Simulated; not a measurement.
# BH₄+ (triplet): correlated methods under varied settings at scale of all distances = 0.872

What do other methods and options give for BH₄+ (triplet) at this geometry, and how long do they take?

Method: the settings change from run to run; program: unnamed code, Gaussian basis.

20 further runs of the same task are left out: 2 for a known fault of the program, 1 for a mislabelled method, 13 that didn't finish, 4 set aside as unsound or not needed.

## (1) The geometry

The geometry derives from a PBE0/def2-TZVP stationary point (not a proven minimum). All distances are scaled together.

5 atoms, charge 1, spin multiplicity 3.

Atoms are counted from 1 here; the program's logs count them from 0.

Bond lengths: B1–H2 1.095 Å, B1–H3 1.095 Å, B1–H4 1.095 Å, B1–H5 1.095 Å. Angles: H2–B1–H3 65.3°, H2–B1–H4 135.2°, H2–B1–H5 135.2°, H3–B1–H4 135.2°, H3–B1–H5 135.2°, H4–B1–H5 65.3°.

## (2) MRCISD+Q(4,6)/STO-3G

The input, in.yaml:

```yaml
crystal:
  periodic: [false, false, false]
  atoms:
    - {symbol: B, position_ang: [0.000000, 0.000000, 0.000000]}
    - {symbol: H, position_ang: [0.411998, 0.424049, 0.921969]}
    - {symbol: H, position_ang: [-0.423609, -0.410611, 0.922790]}
    - {symbol: H, position_ang: [-0.411508, 0.411062, -0.928050]}
    - {symbol: H, position_ang: [0.423119, -0.424501, -0.916709]}
basis:
  gaussian: {orbitals: STO-3G, fitting: {mean_field: def2-universal-jkfit}}
total_charge: 1
magnetization: {spin_polarized: false, initial_magnetization: 2}
correlation: {method: fic_mrcisd_q, electrons: outside_noble_gas, active_space: {window: {electrons: 4, orbitals: 6}, states: [{multiplicity: 3, weights: [1, 1]}, {multiplicity: 5, weights: [1]}]}}
```

Command:

```console
> dft run in.yaml --threads 1 --pin off --events-out ev --progress --plain --max-ram 2393MiB
```

The program printed, cut to the lines that bear on the results:

```text
Functional definition: HF
  name "HF"
  cite "Fock, Z. Phys. 61, 126 (1930) doi:10.1007/BF01340294"
  parent pbe
[...]
147 factors; integrals over basis functions are off by at most 3.1e-3 eV
[...]
mean field -710.11538183 eV, -26.0962589486 hartree, gradient 6.5e-7 eV, S^2 2.000000; 0 other end points of the search recorded, 0 dependent functions left out
reference -710.11538183 eV, -26.0962589486 hartree; 5, 3 occupied and 4, 6 virtual orbitals, 147 factors
state -710.61865192 eV, -26.1147537834 hartree
state -702.66392751 eV, -25.8224230531 hartree
contracted CI cycle   1: correlation 0.00000000 eV, 0.0000000000 hartree, residual 5.92e0 eV
contracted CI cycle   2: correlation -0.69197061 eV, -0.0254294510 hartree, residual 1.21e0 eV
contracted CI cycle   3: correlation -0.71968207 eV, -0.0264478284 hartree, residual 2.50e-1 eV
contracted CI cycle   4: correlation -0.72085330 eV, -0.0264908700 hartree, residual 5.69e-2 eV
contracted CI cycle   5: correlation -0.72091436 eV, -0.0264931140 hartree, residual 1.23e-2 eV
contracted CI cycle   6: correlation -0.72091727 eV, -0.0264932208 hartree, residual 2.66e-3 eV
contracted CI cycle   7: correlation -0.72091741 eV, -0.0264932261 hartree, residual 6.38e-4 eV
state -710.61865192 eV, -26.1147537834 hartree; corrected -711.35098530 eV, -26.1416665386 hartree
contracted CI cycle   1: correlation 0.00000000 eV, 0.0000000000 hartree, residual 6.02e0 eV
[...]
contracted CI cycle   4: correlation -1.23240094 eV, -0.0452898991 hartree, residual 5.66e-1 eV
contracted CI cycle   5: correlation -1.23992587 eV, -0.0455664353 hartree, residual 1.36e-1 eV
contracted CI cycle   6: correlation -1.24031430 eV, -0.0455807097 hartree, residual 2.76e-2 eV
contracted CI cycle   7: correlation -1.24033078 eV, -0.0455813156 hartree, residual 5.51e-3 eV
contracted CI cycle   8: correlation -1.24033150 eV, -0.0455813420 hartree, residual 1.37e-3 eV
contracted CI cycle   9: correlation -1.24033155 eV, -0.0455813438 hartree, residual 4.03e-4 eV
state -702.66392751 eV, -25.8224230531 hartree; corrected -704.12550087 eV, -25.8761348836 hartree
state -691.15911573 eV, -25.3996290187 hartree
contracted CI cycle   1: correlation 0.00000000 eV, 0.0000000000 hartree, residual 5.67e0 eV
contracted CI cycle   2: correlation -0.84768997 eV, -0.0311520317 hartree, residual 1.28e0 eV
contracted CI cycle   3: correlation -0.89222195 eV, -0.0327885518 hartree, residual 3.07e-1 eV
contracted CI cycle   4: correlation -0.89624827 eV, -0.0329365165 hartree, residual 1.52e-1 eV
contracted CI cycle   5: correlation -0.89741031 eV, -0.0329792208 hartree, residual 8.06e-2 eV
contracted CI cycle   6: correlation -0.89762905 eV, -0.0329872591 hartree, residual 2.36e-2 eV
contracted CI cycle   7: correlation -0.89764515 eV, -0.0329878507 hartree, residual 6.57e-3 eV
contracted CI cycle   8: correlation -0.89764691 eV, -0.0329879153 hartree, residual 2.74e-3 eV
contracted CI cycle   9: correlation -0.89764717 eV, -0.0329879251 hartree, residual 8.56e-4 eV
state -691.15911573 eV, -25.3996290187 hartree; corrected -692.08895023 eV, -25.4337998061 hartree
Total energy: -702.52181213 eV, -25.8172004094 hartree
```

Wall time 0.6 s (1 thread of Arm Neoverse V2, shared host).

From the report: 112 determinants; active occupations (of the averaged states) 1.33, 1.32, 1.00, 0.35, 0.01, 0.00.

## (3) NEVPT4(SD)(6,6)/STO-3G

The input, in.yaml:

```yaml
crystal:
  periodic: [false, false, false]
  atoms:
    - {symbol: B, position_ang: [0.000000, 0.000000, 0.000000]}
    - {symbol: H, position_ang: [0.411998, 0.424049, 0.921969]}
    - {symbol: H, position_ang: [-0.423609, -0.410611, 0.922790]}
    - {symbol: H, position_ang: [-0.411508, 0.411062, -0.928050]}
    - {symbol: H, position_ang: [0.423119, -0.424501, -0.916709]}
basis:
  gaussian: {orbitals: STO-3G}
total_charge: 1
magnetization: {spin_polarized: false, initial_magnetization: 2}
correlation: {method: fic_nevpt4_sd, electrons: outside_noble_gas, active_space: {window: {electrons: 6, orbitals: 6}}}
```

Launched as before.

The program printed:

```text
Functional definition: HF
  name "HF"
  cite "Fock, Z. Phys. 61, 126 (1930) doi:10.1007/BF01340294"
  parent pbe
  exchange = exact_x
  correlation = 0
112 factors; integrals over basis functions are off by at most 2.0e-5 eV
mean field evaluation 1: about -709.8673 eV, gradient 7.7e0 eV
mean field evaluation 2: about -709.8784 eV, gradient 7.7e0 eV
mean field evaluation 4: about -710.1123 eV, gradient 9.7e-2 eV
mean field evaluation 8: about -710.1123 eV, gradient 1.6e-4 eV
mean field -710.11225420 eV, -26.0961440106 hartree, gradient 4.8e-7 eV, S^2 2.000000; 0 other end points of the search recorded, 0 dependent functions left out
reference -710.11225420 eV, -26.0961440106 hartree; 5, 3 occupied and 4, 6 virtual orbitals, 112 factors
state -710.69396093 eV, -26.1175213385 hartree
state -710.69396093 eV, -26.1175213385 hartree; corrected -711.30881544 eV, -26.1401168249 hartree
state -710.68508609 eV, -26.1171951941 hartree
state -710.68508609 eV, -26.1171951941 hartree; corrected -711.30486085 eV, -26.1399714964 hartree
state -710.69396093 eV, -26.1175213385 hartree; corrected -711.30881544 eV, -26.1401168249 hartree
Total energy: -711.30881544 eV, -26.1401168249 hartree
```

Wall time 0.81 s (1 thread of Arm Neoverse V2, shared host).

From the report: 96 determinants; active occupations 2.00, 1.98, 1.00, 1.00, 0.01, 0.01.

## (4) HF/cc-pVDZ

Changes to in.yaml since step 3:

```diff
@@ -9,5 +9,6 @@
 basis:
-  gaussian: {orbitals: STO-3G}
+  gaussian: {orbitals: cc-pVDZ}
 total_charge: 1
 magnetization: {spin_polarized: false, initial_magnetization: 2}
-correlation: {method: fic_nevpt4_sd, electrons: outside_noble_gas, active_space: {window: {electrons: 6, orbitals: 6}}}
+hamiltonian: {xc: hf}
+output: {forces: true, orbitals: {seedname: orbitals}}
```

Same command.

The program printed, cut to the lines that bear on the results:

```text
Functional definition: HF
  name "HF"
  cite "Fock, Z. Phys. 61, 126 (1930) doi:10.1007/BF01340294"
  parent pbe
[...]
303 factors; integrals over basis functions are off by at most 1.3e-3 eV
[...]
mean field -719.48279441 eV, -26.4405050116 hartree, gradient 9.9e-6 eV, S^2 2.000000; 0 other end points of the search recorded, 0 dependent functions left out
[...]
reference -719.48279441 eV, -26.4405050116 hartree; 5, 3 occupied and 29, 31 virtual orbitals, 303 factors
Total energy: -719.48279441 eV, -26.4405050116 hartree
Atom 0 at     0.000000     0.000000     0.000000 Å, force    -0.000000     0.000000     0.000005 eV/Å
Atom 1 at     0.411998     0.424049     0.921969 Å, force     1.727815     1.779533     3.953274 eV/Å
Atom 2 at    -0.423609    -0.410611     0.922790 Å, force    -1.777602    -1.721911     3.956718 eV/Å
Atom 3 at    -0.411508     0.411062    -0.928050 Å, force    -1.725761     1.723806    -3.978785 eV/Å
Atom 4 at     0.423119    -0.424501    -0.916709 Å, force     1.775548    -1.781429    -3.931212 eV/Å
Dipole moment:     0.000000    -0.000000    -0.000000 e Å
```

It took 0.12 s on 1 thread of Arm Neoverse V2, shared host.

## (5) CCSD(T) on UHF/def2-mTZVP

Changes to in.yaml since step 4:

```diff
@@ -9,6 +9,6 @@
 basis:
-  gaussian: {orbitals: cc-pVDZ}
+  gaussian: {orbitals: def2-mTZVP}
 total_charge: 1
-magnetization: {spin_polarized: false, initial_magnetization: 2}
-hamiltonian: {xc: hf}
-output: {forces: true, orbitals: {seedname: orbitals}}
+magnetization: {spin_polarized: true, initial_magnetization: 2}
+correlation: {method: ccsd_t, electrons: outside_noble_gas}
+accuracy: high
```

The command is unchanged.

The program printed, cut to the lines that bear on the results:

```text
Functional definition: HF
  name "HF"
  cite "Fock, Z. Phys. 61, 126 (1930) doi:10.1007/BF01340294"
  parent pbe
[...]
635 factors; integrals over basis functions are off by at most 2.7e-9 eV
[...]
mean field -719.60237100 eV, -26.4448993702 hartree, gradient 2.8e-8 eV, S^2 2.004724; 0 other end points of the search recorded, 0 dependent functions left out
1 core orbitals not correlated: weight in the atoms' cores, before any rotation towards them, 1.000 or more for the frozen orbitals, at most 0.000 for the correlated occupied ones
reference -719.60237100 eV, -26.4448993702 hartree; 4, 2 occupied and 26, 28 virtual orbitals, 635 factors
second order -1.98650731 eV of doubles, -0.00000000 eV of singles
cycle   1  -2.35342229 eV  change   -3.7e-1 eV  update   4.1e-2
[...]
cycle  16  -2.50167110 eV  change  -4.4e-10 eV  update  7.3e-10
perturbative correction -0.03870685 eV, -0.0014224505 hartree
Total energy: -722.14274895 eV, -26.5382565380 hartree
```

Run time: 0.42 s. Hardware: 1 thread of Arm Neoverse V2, shared host.

From the report: ⟨S²⟩ of the determinant 2.005 (pure triplet: 2.00); correlation -2.5404 eV; T1 0.011; largest double amplitude 0.03.

## (6) BCCD(T) on ROHF/def2-TZVP

Changes to in.yaml since step 5:

```diff
@@ -9,6 +9,6 @@
 basis:
-  gaussian: {orbitals: def2-mTZVP}
+  gaussian: {orbitals: def2-TZVP}
 total_charge: 1
-magnetization: {spin_polarized: true, initial_magnetization: 2}
-correlation: {method: ccsd_t, electrons: outside_noble_gas}
-accuracy: high
+magnetization: {spin_polarized: false, initial_magnetization: 2}
+correlation: {method: bccd_t, electrons: outside_noble_gas}
+scf: {lower_state_search: off}
```

The command is unchanged.

The program printed, cut to the lines that bear on the results:

```text
Functional definition: HF
  name "HF"
  cite "Fock, Z. Phys. 61, 126 (1930) doi:10.1007/BF01340294"
  parent pbe
[...]
392 factors; integrals over basis functions are off by at most 8.5e-4 eV
[...]
mean field -719.90320692 eV, -26.4559548862 hartree, gradient 9.2e-7 eV, S^2 2.000000; 0 other end points of the search recorded, 0 dependent functions left out
1 core orbitals not correlated: weight in the atoms' cores, before any rotation towards them, 1.000 or more for the frozen orbitals, at most 0.000 for the correlated occupied ones
reference -719.90320692 eV, -26.4559548862 hartree; 4, 2 occupied and 50, 52 virtual orbitals, 392 factors
second order -2.77207447 eV of doubles, -0.10821560 eV of singles
cycle   1  -3.31570667 eV  change   -4.3e-1 eV  update   3.9e-2
[...]
cycle   8  -3.44490748 eV  change    2.7e-6 eV  update   3.6e-6
perturbative correction -0.07040299 eV, -0.0025872621 hartree
Total energy: -723.41851739 eV, -26.5851401633 hartree
Checks for a lower state left out: stability, starts, cluster_reference, orbital_swaps, neighbouring_geometries, increment
```

Run time: 0.78 s. Hardware: 1 thread of Arm Neoverse V2, shared host.

From the report: correlation -3.5153 eV; largest double amplitude 0.03.

## (7) CASSCF(4,6)/cc-pVDZ

Changes to in.yaml since step 6:

```diff
@@ -9,6 +9,7 @@
 basis:
-  gaussian: {orbitals: def2-TZVP}
+  gaussian: {orbitals: cc-pVDZ}
 total_charge: 1
 magnetization: {spin_polarized: false, initial_magnetization: 2}
-correlation: {method: bccd_t, electrons: outside_noble_gas}
+correlation: {active_space: {window: {electrons: 4, orbitals: 6}, states: [{multiplicity: 3, weights: [0.5, 0.5, 1]}]}}
 scf: {lower_state_search: off}
+output: {forces: true}
```

The command is unchanged.

The program printed, cut to the lines that bear on the results:

```text
Functional definition: HF
  name "HF"
  cite "Fock, Z. Phys. 61, 126 (1930) doi:10.1007/BF01340294"
  parent pbe
[...]
620 factors; integrals over basis functions are off by at most 1.9e-7 eV
[...]
mean field -719.48280771 eV, -26.4405055005 hartree, gradient 2.9e-6 eV, S^2 2.000000; 0 other end points of the search recorded, 0 dependent functions left out
reference -719.48280771 eV, -26.4405055005 hartree; 5, 3 occupied and 29, 31 virtual orbitals, 620 factors
state -719.96184311 eV, -26.4581097267 hartree
state -712.28286576 eV, -26.1759125140 hartree
state -712.26173391 eV, -26.1751359330 hartree
an earlier search ended where averaged states of different weights were degenerate, so these states were given the mean of their weights and the orbitals were optimised with it; in the result, neighbours among these states lie up to 2.1e-2 eV apart
[...]
Total energy: -714.19468566 eV, -26.2461705993 hartree
Atom 0 at     0.000000     0.000000     0.000000 Å, force     0.015405    -0.017830    -2.447575 eV/Å
Atom 1 at     0.411998     0.424049     0.921969 Å, force     6.060385     6.105206     3.802696 eV/Å
Atom 2 at    -0.423609    -0.410611     0.922790 Å, force    -6.108329    -6.049715     3.814651 eV/Å
Atom 3 at    -0.411508     0.411062    -0.928050 Å, force    -3.518067     3.519470    -2.632908 eV/Å
Atom 4 at     0.423119    -0.424501    -0.916709 Å, force     3.550607    -3.557131    -2.536865 eV/Å
Dipole moment:    -0.001076     0.001246     0.170981 e Å
Checks for a lower state left out: stability, starts, cluster_reference, orbital_swaps, neighbouring_geometries, increment
```

Run time: 0.93 s. Hardware: 1 thread of Arm Neoverse V2, shared host.

From the report: 225 determinants; active occupations (of the averaged states) 1.36, 1.35, 1.24, 0.03, 0.01, 0.01.

## (8) CCSDT(Q) on UHF/6-31G*

The input, in.yaml:

```yaml
crystal:
  periodic: [false, false, false]
  atoms:
    - {symbol: B, position_ang: [0.000000, 0.000000, 0.000000]}
    - {symbol: H, position_ang: [0.411998, 0.424049, 0.921969]}
    - {symbol: H, position_ang: [-0.423609, -0.410611, 0.922790]}
    - {symbol: H, position_ang: [-0.411508, 0.411062, -0.928050]}
    - {symbol: H, position_ang: [0.423119, -0.424501, -0.916709]}
basis:
  gaussian: {orbitals: "6-31G*"}
total_charge: 1
magnetization: {spin_polarized: true, initial_magnetization: 2}
correlation: {method: ccsdt_q, electrons: valence}
```

The command is unchanged.

The program printed, cut to the lines that bear on the results:

```text
Functional definition: HF
  name "HF"
  cite "Fock, Z. Phys. 61, 126 (1930) doi:10.1007/BF01340294"
  parent pbe
[...]
435 factors; integrals over basis functions are off by at most 1.8e-7 eV
[...]
mean field -719.45141468 eV, -26.4393518279 hartree, gradient 6.3e-6 eV, S^2 2.005527; 0 other end points of the search recorded, 0 dependent functions left out
1 core orbitals not correlated: weight in the atoms' cores, before any rotation towards them, 1.000 or more for the frozen orbitals, at most 0.000 for the correlated occupied ones
reference -719.45141468 eV, -26.4393518279 hartree; 4, 2 occupied and 18, 20 virtual orbitals, 435 factors
second order -1.93874440 eV of doubles, -0.00000000 eV of singles
cycle   1  -2.31796437 eV  change   -3.8e-1 eV  update   4.3e-2
[...]
cycle  11  -2.51080151 eV  change    6.9e-8 eV  update   1.1e-7
perturbative correction -0.00047970 eV, -0.0000176288 hartree
Total energy: -721.96269590 eV, -26.5316397105 hartree
```

Run time: 1.6 s. Hardware: 1 thread of Arm Neoverse V2, shared host.

From the report: ⟨S²⟩ of the determinant 2.006 (pure triplet: 2.00); correlation -2.5113 eV; T1 0.011; largest double amplitude 0.04.

## (9) CCSDT on ROHF/cc-pVDZ

Changes to in.yaml since step 8:

```diff
@@ -9,5 +9,6 @@
 basis:
-  gaussian: {orbitals: "6-31G*"}
+  gaussian: {orbitals: cc-pVDZ}
 total_charge: 1
-magnetization: {spin_polarized: true, initial_magnetization: 2}
-correlation: {method: ccsdt_q, electrons: valence}
+magnetization: {spin_polarized: false, initial_magnetization: 2}
+correlation: {method: ccsdt, electrons: outside_noble_gas}
+scf: {lower_state_search: light}
```

Same command.

The program printed, cut to the lines that bear on the results:

```text
Functional definition: HF
  name "HF"
  cite "Fock, Z. Phys. 61, 126 (1930) doi:10.1007/BF01340294"
  parent pbe
[...]
620 factors; integrals over basis functions are off by at most 1.9e-7 eV
[...]
mean field -719.48280771 eV, -26.4405055005 hartree, gradient 2.9e-6 eV, S^2 2.000000; 0 other end points of the search recorded, 0 dependent functions left out
[...]
1 core orbitals not correlated: weight in the atoms' cores, before any rotation towards them, 1.000 or more for the frozen orbitals, at most 0.000 for the correlated occupied ones
reference -719.48280771 eV, -26.4405055005 hartree; 4, 2 occupied and 29, 31 virtual orbitals, 620 factors
second order -2.34795554 eV of doubles, -0.10188414 eV of singles
cycle   1  -2.89165830 eV  change   -4.4e-1 eV  update   4.3e-2
[...]
cycle  11  -3.08817520 eV  change   -2.3e-7 eV  update   2.1e-7
Total energy: -722.57098291 eV, -26.5539938456 hartree
```

It took 1.3 s on 1 thread of Arm Neoverse V2, shared host.

From the report: correlation -3.0882 eV; T1 0.017; largest double amplitude 0.03.

## (10) CASSCF(2,9)/def2-mTZVP

Changes to in.yaml since step 9:

```diff
@@ -9,6 +9,6 @@
 basis:
-  gaussian: {orbitals: cc-pVDZ}
+  gaussian: {orbitals: def2-mTZVP}
 total_charge: 1
 magnetization: {spin_polarized: false, initial_magnetization: 2}
-correlation: {method: ccsdt, electrons: outside_noble_gas}
-scf: {lower_state_search: light}
+correlation: {active_space: {window: {electrons: 2, orbitals: 9}}}
+output: {forces: true}
```

Launched as before.

The program printed, cut to the lines that bear on the results:

```text
Functional definition: HF
  name "HF"
  cite "Fock, Z. Phys. 61, 126 (1930) doi:10.1007/BF01340294"
  parent pbe
[...]
321 factors; integrals over basis functions are off by at most 8.1e-4 eV
[...]
mean field -719.51736943 eV, -26.4417756202 hartree, gradient 5.9e-7 eV, S^2 2.000000; 0 other end points of the search recorded, 0 dependent functions left out
reference -719.51736943 eV, -26.4417756202 hartree; 5, 3 occupied and 26, 28 virtual orbitals, 321 factors
state -719.63014584 eV, -26.4459200768 hartree
[...]
Total energy: -719.63014584 eV, -26.4459200768 hartree
Atom 0 at     0.000000     0.000000     0.000000 Å, force    -0.000000     0.000000     0.000005 eV/Å
Atom 1 at     0.411998     0.424049     0.921969 Å, force     1.576534     1.621382     3.434554 eV/Å
Atom 2 at    -0.423609    -0.410611     0.922790 Å, force    -1.619789    -1.571319     3.437694 eV/Å
Atom 3 at    -0.411508     0.411062    -0.928050 Å, force    -1.574662     1.573048    -3.457815 eV/Å
Atom 4 at     0.423119    -0.424501    -0.916709 Å, force     1.617917    -1.623111    -3.414437 eV/Å
Dipole moment:     0.000000    -0.000000    -0.000000 e Å
```

Wall time 1.4 s (1 thread of Arm Neoverse V2, shared host).

From the report: 81 determinants; active occupations 1.00, 1.00, 0.00, 0.00, 0.00, 0.00, 0.00, 0.00, 0.00.

## (11) The runs in one table

Where basis and cores are those of an earlier FCI/cc-pVDZ run (-722.5715 eV), and the state is the same kind, the miss against it is given.

```csv
level,correlated,functions,energy (eV),from FCI (meV),time
"MRCISD+Q(4,6)/STO-3G (mean of several states)",outside noble gas,9,-702.5218,,0.6 s
"NEVPT4(SD)(6,6)/STO-3G",outside noble gas,9,-711.3088,,0.81 s
HF/cc-pVDZ,,34,-719.4828,3088.7,0.12 s
CCSD(T) on UHF/def2-mTZVP,outside noble gas,31,-722.1427,,0.42 s
BCCD(T) on ROHF/def2-TZVP,outside noble gas,55,-723.4185,,0.78 s
"CASSCF(4,6)/cc-pVDZ (mean of several states)",,34,-714.1947,,0.93 s
CCSDT(Q) on UHF/6-31G*,valence,23,-721.9627,,1.6 s
CCSDT on ROHF/cc-pVDZ,outside noble gas,34,-722.5710,0.6,1.3 s
"CASSCF(2,9)/def2-mTZVP",,31,-719.6301,,1.4 s
```

## (12) Outcome

| quantity | value |
| --- | --- |
| runs | 9 |
| quickest | HF/cc-pVDZ, 0.12 s |
| slowest | CCSDT(Q) on UHF/6-31G*, 1.6 s |

**Reading.** Total energies in different bases, with other cores or another treatment of relativity can't be set against each other. CCSDT(Q) on UHF/6-31G* took 13 times as long as HF/cc-pVDZ; the jobs differ in more than the method. Hartree-Fock, CASSCF and CASCI lack dynamic correlation by design.
